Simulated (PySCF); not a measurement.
# Pyrazine (C₄H₄N₂): geometry, NMR shifts, spin-spin couplings, electronic excitations and core binding energies

Wanted: the NMR shifts, spin-spin couplings, electronic excitations and core binding energies of Pyrazine (C₄H₄N₂) (`c1cnccn1`), by calculation.

The runs use PySCF 2.14.0, with density-fitted response routines of our own; the level of theory stands in each step. All values are computed, except where a source is named. Atoms count from 0, in the outputs and in this text.

### Step 1. The starting structure

10 atoms, charge 0, multiplicity 1; geometry from: MMFF94s.

Bonds of the start (Å): C0–C1 1.39, C1–N2 1.35, N2–C3 1.35, C3–C4 1.39, C4–N5 1.35, N5–C0 1.35, C0–H6 1.08, C1–H7 1.08, C3–H8 1.08, C4–H9 1.08.

### Step 2. Geometry optimisation at PBE0-D3(BJ)/def2-SVP

The job: settings as JSON, then the geometry in Å.

```
{"job": {"xc": "PBE0", "basis": "def2-SVP", "d3": "d3bj", "grid": 1, "kind": "geom"}, "charge": 0, "multiplicity": 1}
C      1.109177    -0.742977     0.036883
C      1.171616     0.640725     0.020894
N      0.063909     1.416289    -0.016368
C     -1.109177     0.742977    -0.036886
C     -1.171616    -0.640725    -0.020893
N     -0.063909    -1.416289     0.016368
H      2.006235    -1.350503     0.066795
H      2.119769     1.165528     0.037727
H     -2.006235     1.350503    -0.066802
H     -2.119770    -1.165528    -0.037719
```

**Question.** This job is followed by: GIAO PBE0/pcSseg-1 NMR shielding, non-relativistic, gas phase; B3LYP/pcJ-1 indirect spin-spin coupling, non-relativistic, gas phase; TDDFT PBE0/def2-SVPD, vertical, gas phase, core orbitals frozen in the response; GIAO KT2/pcSseg-2 NMR shielding, non-relativistic, gas phase; delta-SCF UKS SCAN, pcX-2 on the ionised atom, pcseg-1 elsewhere, spin-free X2C. Predict these results of the whole session: point group; rotational constants (main isotopes); 13C shifts against TMS (PBE0/pcSseg-1, means over atoms taken as alike); 1H shifts against TMS (PBE0/pcSseg-1, means over atoms taken as alike); 15N shifts against NH3 (PBE0/pcSseg-1, means over atoms taken as alike); largest coupling of the table (B3LYP/pcJ-1); lowest singlet (PBE0/def2-SVPD); brightest single state of those computed; lowest triplet; vertical ionisation energy (ΔSCF); vertical electron affinity (ΔSCF); C1s binding energies, SCAN/pcX-2; N1s binding energies, SCAN/pcX-2; range of the shift of N2.

As calculated:

| quantity | value |
| --- | --- |
| point group | D2h |
| rotational constants (main isotopes) | 6.43, 5.97, 3.10 GHz |
| 13C shifts against TMS (PBE0/pcSseg-1, means over atoms taken as alike) | 151.0 ppm |
| 1H shifts against TMS (PBE0/pcSseg-1, means over atoms taken as alike) | 8.63 ppm |
| 15N shifts against NH3 (PBE0/pcSseg-1, means over atoms taken as alike) | 380.1 ppm |
| largest coupling of the table (B3LYP/pcJ-1) | 1J(C,H) C0–H6, 189.6 Hz |
| lowest singlet (PBE0/def2-SVPD) | 3.96 eV (313 nm), f = 0.005 |
| brightest single state of those computed | state 3, 5.54 eV, f = 0.104 |
| lowest triplet | 3.24 eV |
| vertical ionisation energy (ΔSCF) | 9.50 eV |
| vertical electron affinity (ΔSCF) | -0.36 eV (unbound: the value hangs on the basis) |
| C1s binding energies, SCAN/pcX-2 | C0 291.76 eV |
| N1s binding energies, SCAN/pcX-2 | N2 405.41 eV |
| range of the shift of N2 | 351.1 to 380.1 ppm |

Relaxing lowered the energy by 0.071 eV in 6 steps; the close pair that moved most is N2–C3, from 1.353 to 1.329 Å. NICS(1)zz of -29 ppm above the planar ring from C0 marks a diatropic (aromatic) ring current. Of the pairs tabulated at B3LYP/pcJ-1, C0–H6 (mean over like pairs) couples most strongly (189.6 Hz; Fermi contact 189.0 Hz). The one measured coupling, C0–H6, differs from the computed size by 6.9 Hz; vibrational averaging and surroundings are not included. The lowest computed singlet (3.96 eV, vertical) stands against 3.93 eV for the lowest singlet in the measured list; the two are paired by order alone, not by symmetry. The lowest computed triplet (3.24 eV, vertical) stands against 3.33 eV for the lowest triplet in the measured list; the two are paired by order alone, not by symmetry. The lowest singlet, at 3.96 eV, is HOMO→LUMO 1.00 and is weak; of the 10 states computed, the strongest absorption comes from state 3 at 5.54 eV. The lowest triplet lies 0.72 eV below the lowest singlet (triplets in Tamm-Dancoff, singlets in full TDDFT). The orbital energy would give 7.33 eV for ionisation, ΔSCF gives 9.50 eV. The dipole moment, 0.00 D, compares with 0.00 D measured (one conformer here). Across the 2 runs the shift of N2 (with its like atoms) moves most, between 351.1 (KT2/pcSseg-2) and 380.1 ppm (PBE0/pcSseg-1).

**Sources of the measured values.**

From NIST CCCBDB Release 22 (SRD 101), experimental dipoles, for the gas: dipole moment 0 D.

From Loos, Lipparini, Boggio-Pasqua, Scemama, Jacquemin (2019), arXiv:1912.04173, literature columns, for the gas: excitation to 3B 3u(n->pi*) 3.33 eV; excitation to 1B 3u(n->pi*) 3.93 eV; excitation to 3B 1u(pi->pi*, first) 4.04 eV; excitation to 1B 2u(pi->pi*) 4.81 eV; excitation to 1B 1u(pi->pi*, first) 6.51 eV.

Cost: 6 timed runs behind this (inputs of 10 atoms) took 7.7 to 40 s of wall time each (median 21 s), on one thread (processor not recorded). Among them: PBE0/pcSseg-1 NMR shielding, 7.7 s; B3LYP/pcJ-1 indirect spin-spin coupling, 19 s; PBE0-D3(BJ)/def2-SVP geometry optimisation, 23 s; KT2/pcSseg-2 NMR shielding, 38 s; TDDFT PBE0/def2-SVPD, 40 s. Each time covers all that its run computed.
